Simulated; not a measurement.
Task: PbO$_{2}$ (rutile, P4_2/mnm) is relaxed with r²SCAN in a plane-wave PAW code. What lattice parameters of the conventional cell result?

Result: a = 4.987 Å, c = 3.402 Å.

Task: Give the free coordinates with the occupied sites.

Result: In one choice of origin and axes:

```csv
atom,site,symmetry,x,y,z
Pb,2a,m.mm,0.0000,0.0000,0.0000
O,4f,m.2m,0.3073,0.3073,0.0000
```

Task: Is it a metal or does it have a gap at this level?

Result: No gap at this level.

Measured, for comparison: a (Å) 4.958 [room temperature; as given in Zenji Hiroi, Progress in Solid State Chemistry (2015), arXiv:1503.02262] against 4.987; c (Å) 3.388 [room temperature; as given in Zenji Hiroi, Progress in Solid State Chemistry (2015), arXiv:1503.02262] against 3.402. The calculation is for a static lattice.

The cell was relaxed with r²SCAN under the symmetry of its start. A small band overlap can be real or an error of a semilocal functional. Scalar-relativistic: spin–orbit coupling is off unless named, which matters more the heavier the elements.

Potentials: the later of the program's two PAW sets.
